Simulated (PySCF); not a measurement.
**C3H6 (propene) at M06-L/cc-pVDZ**

What is the vertical singlet–triplet gap of C3H6 (propene) at M06-L/cc-pVDZ? The job is set up through a Python script.

Program for the calculation: PySCF 2.14.0.

1 further run of the same task is left out (set aside as unsound or not needed). Runs told in other sessions of the task aren't counted.

**Measured values to compare with.**

NIST CCCBDB quotes, for the gas: dipole moment 0.36 D.

How close the calculation comes is told below.

**1. Starting point**

C3H6: 9 atoms, total charge 0, spin state singlet. As SMILES, `C=CC`. The shape is that of a PBE0-D4/def2-TZVP optimisation.

Bond lengths: C1–C2 1.325 Å, C2–C3 1.490 Å, C1–H4 1.086 Å, C1–H5 1.084 Å, C2–H6 1.088 Å, C3–H7 1.095 Å, C3–H8 1.095 Å, C3–H9 1.092 Å. Some angles: C1–C2–C3 125.1°, C1–C2–H6 118.7°, C3–C2–H6 116.2°, C2–C1–H4 121.4°, C2–C1–H5 121.6°, C2–C3–H7 111.0°, C2–C3–H8 111.0°, C2–C3–H9 111.5°, H4–C1–H5 117.0°, H7–C3–H8 106.6°.

**2. A single-point energy at M06-L/cc-pVDZ**

input.py

```python
from pyscf import gto, dft

mol = gto.Mole()
mol.atom = '''
C       -1.129400       0.554100      -0.580200
C        0.157600       0.266300      -0.447400
C        0.744900      -0.543600       0.656400
H       -1.864800       0.202700       0.137400
H       -1.495500       1.149800      -1.408200
H        0.857000       0.641500      -1.192300
H        1.261600      -1.425300       0.264300
H        1.490400       0.033400       1.212800
H       -0.021900      -0.879100       1.357300
'''
mol.charge = 0
mol.max_memory = 1860
mol.basis = 'cc-pvdz'
mol.verbose = 4
mol.build()

ks = dft.RKS(mol)
ks.xc = 'm06-l'
ks.grids.level = 5
ks.conv_tol = 1e-10
ks.kernel()
if not ks.converged:
    ks = ks.newton().run(ks.mo_coeff, ks.mo_occ)

energy = ks.e_tot
print(f'total energy: {energy:.8f} hartree')
```

Command:

```console
$ OMP_NUM_THREADS=1 python input.py
```

Log:

```text
PySCF version 2.14.0

[INPUT] num. atoms = 9
[INPUT] num. electrons = 24
[INPUT] charge = 0
[INPUT] spin (= nelec alpha-beta = 2S) = 0
[INPUT] symmetry False subgroup None
[INPUT] Mole.unit = angstrom
[INPUT] Symbol           X                Y                Z      unit          X                Y                Z       unit  Magmom
[INPUT]  1 C     -1.129400000000   0.554100000000  -0.580200000000 AA   -2.134256685084   1.047097245622  -1.096419097473 Bohr   0.0
[INPUT]  2 C      0.157600000000   0.266300000000  -0.447400000000 AA    0.297820837231   0.503234066972  -0.845463468130 Bohr   0.0
[INPUT]  3 C      0.744900000000  -0.543600000000   0.656400000000 AA    1.407656990189  -1.027255121314   1.240416228165 Bohr   0.0
[INPUT]  4 H     -1.864800000000   0.202700000000   0.137400000000 AA   -3.523961277089   0.383047485449   0.259648369515 Bohr   0.0
[INPUT]  5 H     -1.495500000000   1.149800000000  -1.408200000000 AA   -2.826085419287   2.172807098025  -2.661112328613 Bohr   0.0
[INPUT]  6 H      0.857000000000   0.641500000000  -1.192300000000 AA    1.619495288752   1.212259308908  -2.253120458319 Bohr   0.0
[INPUT]  7 H      1.261600000000  -1.425300000000   0.264300000000 AA    2.384078478751  -2.693426645343   0.499454614723 Bohr   0.0
[INPUT]  8 H      1.490400000000   0.033400000000   1.212800000000 AA    2.816447816052   0.063116852560   2.291859843873 Bohr   0.0
[INPUT]  9 H     -0.021900000000  -0.879100000000   1.357300000000 AA   -0.041385002128  -1.661258236105   2.564925268872 Bohr   0.0

nuclear repulsion = 70.9981208949181
number of shells = 33
number of NR pGTOs = 120
number of NR cGTOs = 72
basis = cc-pvdz
ecp = {}

******** <class 'pyscf.dft.rks.RKS'> ********
method = RKS
initial guess = minao
damping factor = 0
level_shift factor = 0
DIIS = <class 'pyscf.scf.diis.CDIIS'>
diis_start_cycle = 1
diis_space = 8
diis_damp = 0
SCF conv_tol = 1e-10
SCF conv_tol_grad = None
SCF max_cycles = 50
direct_scf = True
direct_scf_tol = 1e-13
XC library pyscf.dft.libxc version 7.0.0
    S. Lehtola, C. Steigemann, M. J.T. Oliveira, and M. A.L. Marques.,  SoftwareX 7, 1–5 (2018)
XC functionals = m06-l
    Y. Zhao and D. G. Truhlar.,  Theor. Chem. Acc. 120, 215 (2008)
radial grids:
    Treutler-Ahlrichs [JCP 102, 346 (1995); DOI:10.1063/1.469408] (M4) radial grids

becke partition: Becke, JCP 88, 2547 (1988); DOI:10.1063/1.454033
pruning grids: <function nwchem_prune>
grids dens level: 5
symmetrized grids: False
atomic radii adjust function: <function treutler_atomic_radii_adjust>
small_rho_cutoff = 0
Set gradient conv threshold to 1e-05
Initial guess from minao.
tot grids = 270176
init E= -117.91573946883
  HOMO = -0.323200097197721  LUMO = -0.0876027780313815  gap/eV = 6.41093
cycle= 1 E= -117.838817376768  delta_E= 0.0769  |g|= 0.42  |ddm|= 2.66
  HOMO = -0.150583928218258  LUMO = 0.0661542396781383  gap/eV = 5.89775
cycle= 2 E= -117.809390117415  delta_E= 0.0294  |g|= 0.537  |ddm|= 0.824
  HOMO = -0.229553014997038  LUMO = -0.00247820629198747  gap/eV = 6.17902
cycle= 3 E= -117.890227954052  delta_E= -0.0808  |g|= 0.0192  |ddm|= 0.503
  HOMO = -0.230057169352587  LUMO = -0.00292817025141767  gap/eV = 6.18049
cycle= 4 E= -117.890302830859  delta_E= -7.49e-05  |g|= 0.01  |ddm|= 0.0258
  HOMO = -0.230250971600846  LUMO = -0.00333049657627971  gap/eV = 6.17482
cycle= 5 E= -117.89031218865  delta_E= -9.36e-06  |g|= 0.00776  |ddm|= 0.0135
  HOMO = -0.230218356716563  LUMO = -0.00324836517364968  gap/eV = 6.17617
cycle= 6 E= -117.890328470112  delta_E= -1.63e-05  |g|= 0.00157  |ddm|= 0.00762
  HOMO = -0.230120073251167  LUMO = -0.00316797994452145  gap/eV = 6.17568
cycle= 7 E= -117.890329220436  delta_E= -7.5e-07  |g|= 0.000307  |ddm|= 0.00176
  HOMO = -0.230135155004261  LUMO = -0.0031764453917047  gap/eV = 6.17586
cycle= 8 E= -117.890329242254  delta_E= -2.18e-08  |g|= 9.68e-05  |ddm|= 0.00029
  HOMO = -0.230123338931641  LUMO = -0.00316481658764856  gap/eV = 6.17586
cycle= 9 E= -117.890329244731  delta_E= -2.48e-09  |g|= 1.86e-05  |ddm|= 0.000103
  HOMO = -0.230124620543262  LUMO = -0.00316663761089542  gap/eV = 6.17584
cycle= 10 E= -117.890329244837  delta_E= -1.05e-10  |g|= 2e-06  |ddm|= 2.3e-05
  HOMO = -0.230124559981572  LUMO = -0.00316649413579206  gap/eV = 6.17584
cycle= 11 E= -117.890329244837  delta_E= -4.83e-13  |g|= 6.32e-07  |ddm|= 3.39e-06
  HOMO = -0.230124434843788  LUMO = -0.00316640296000159  gap/eV = 6.17584
Extra cycle  E= -117.890329244837  delta_E= -3.13e-13  |g|= 8.06e-07  |ddm|= 1.28e-06
converged SCF energy = -117.890329244837
total energy: -117.89032924 hartree
```

It took 14 s on 1 thread of Intel Xeon 6975P-C (Granite Rapids), shared host; peak memory 0.4 GiB.

**3. The triplet at the same level**

job.py

```python
from pyscf import gto, dft

system = gto.M(
    atom=[
    ('C', (-1.129400, 0.554100, -0.580200)),
    ('C', (0.157600, 0.266300, -0.447400)),
    ('C', (0.744900, -0.543600, 0.656400)),
    ('H', (-1.864800, 0.202700, 0.137400)),
    ('H', (-1.495500, 1.149800, -1.408200)),
    ('H', (0.857000, 0.641500, -1.192300)),
    ('H', (1.261600, -1.425300, 0.264300)),
    ('H', (1.490400, 0.033400, 1.212800)),
    ('H', (-0.021900, -0.879100, 1.357300)),
],
    spin=2,
    max_memory=1860,
    basis='cc-pvdz',
    verbose=3,
)

calc0 = dft.UKS(system)
calc0.xc = 'm06-l'
calc0.grids.level = 5
calc0.conv_tol = 1e-10
calc0.kernel()
if not calc0.converged:
    calc0 = calc0.newton().run(calc0.mo_coeff, calc0.mo_occ)

e_tot = calc0.e_tot
print('E = %.10f Eh' % e_tot)
```

Command:

```console
$ OMP_NUM_THREADS=1 python job.py
```

Log:

```text
WARN: HOMO -0.0876027780313713 >= LUMO -0.323200097197719

WARN: HOMO 0.0155915748348292 >= LUMO -0.100765233872047

WARN: HOMO -0.0590946328553854 >= LUMO -0.170855048194485

WARN: HOMO -0.060703633036236 >= LUMO -0.162184074296051

WARN: HOMO -0.0622384226990924 >= LUMO -0.161277950167166

WARN: HOMO -0.0615182222746142 >= LUMO -0.160152867305275

WARN: HOMO -0.061763941946555 >= LUMO -0.160252697774458

WARN: HOMO -0.0617558620245826 >= LUMO -0.160175804611703

WARN: HOMO -0.0617677853750123 >= LUMO -0.160194578824693

WARN: HOMO -0.0617696067096225 >= LUMO -0.160198589437962

WARN: HOMO -0.0617687749311329 >= LUMO -0.160198600482087

WARN: HOMO -0.0617697048926202 >= LUMO -0.160199707011656

converged SCF energy = -117.724517682394  <S^2> = 2.0119703  2S+1 = 3.0079696
E = -117.7245176824 Eh
```

Run time: 25 s. Hardware: 1 thread of Intel Xeon 6975P-C (Granite Rapids), shared host; peak memory 0.45 GiB.

**4. Summary of results**

Level: M06-L/cc-pVDZ.

| quantity | value |
| --- | --- |
| singlet: total energy | -117.89033 Eh |
| singlet: dipole moment | 0.47 D |
| singlet: HOMO energy | -6.26 eV |
| singlet: LUMO energy | -0.09 eV |
| singlet: HOMO–LUMO gap | 6.18 eV |
| triplet: total energy | -117.72452 Eh |
| triplet: dipole moment | 0.33 D |
| triplet: HOMO energy (highest over α and β) | -1.68 eV |
| triplet: ⟨S²⟩ | 2.012 |
| vertical energy of the triplet above the singlet | 4.512 eV |

In words: At this shape the triplet lies 4.51 eV (435 kJ/mol) above the singlet. At M06-L/cc-pVDZ: Experiment gives 0.36 D for the dipole moment (NIST CCCBDB), so the computed value is 0.11 D (30 %) too high.
